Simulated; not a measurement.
## Antifluorite Mg2Ge

Method: r²SCAN+SOC (PAW).

Run with plane-wave cutoff 560 eV, 10×10×10 k mesh, Fermi–Dirac smearing 0.01 eV, PAW data made under PBE.

Cell: measured lattice: a = b = c = 6.385 Å, α = β = γ = 90.00°.

- band gap: 0.38 eV (indirect)
- smallest direct gap on the k points sampled: 1.56 eV

Measured, for comparison: band gap 0.74 eV (temperature not stated, not corrected to a static lattice, indirect, Γ–X; as tabulated in Ryu et al. (2019), arXiv:1905.06140). Computed (rounded) less measured: band gap -0.36 eV.

Note: cell and atoms aren't relaxed at this level (pressure -0.5 GPa).

The computed numbers hold no vibrational or temperature effects.

It cost about 100 core-seconds (a rough figure) of CPU time.
